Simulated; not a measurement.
**1T (CdI2-type) ZrS2**

Computed with PBEsol (PAW).

Run with plane-wave cutoff 500 eV, 12×12×6 k mesh (along the axes of the cell as run), gaussian smearing 0.02 eV, scalar-relativistic PAW data made under PBE.

Cell (relaxed at this level):

```cif
data_S2Zr
_chemical_formula_sum 'Zr1 S2'
_space_group_name_H-M_alt 'P-3m1'
_space_group_IT_number 164
_space_group_name_Hall '-P 3 2"'
_cell_length_a 3.62723
_cell_length_b 3.62723
_cell_length_c 5.88624
_cell_angle_alpha 90.000
_cell_angle_beta 90.000
_cell_angle_gamma 120.000
loop_
_atom_site_label
_atom_site_type_symbol
_atom_site_symmetry_multiplicity
_atom_site_Wyckoff_symbol
_atom_site_fract_x
_atom_site_fract_y
_atom_site_fract_z
_atom_site_occupancy
Zr1 Zr 1 a 0.00000 0.00000 0.00000 1
S1 S 2 d 0.33333 0.66667 0.24687 1
```

```yaml
volume_per_atom: 22.36 Å³/atom
lattice_constant_a: 3.627 Å
lattice_parameter_c: 5.886 Å
```

Measured, for comparison: lattice constant a 3.662 Å (temperature not stated, no zero-point or thermal correction; as tabulated in Björkman (2014), arXiv:1406.2436); lattice parameter c 5.805 Å (temperature not stated, zero-point anharmonic expansion removed (computed with revB86b-DF2); no thermal correction; as tabulated in Björkman (2014), arXiv:1406.2436). Computed (rounded) less measured: lattice constant a -1.0 %, lattice parameter c +1.4 %. A static lattice is as a rule a little smaller and stiffer than an uncorrected measurement, which narrows the difference in the lattice constant a and would widen misses of the other sign.

Note: the cell comes from a level without a dispersion term, which matters for the spacing of layers, chains or molecules; the cell has widely spaced layers and the level no dispersion term, so their spacing and the moduli can rest on weak binding.

The program is a first-principles code.
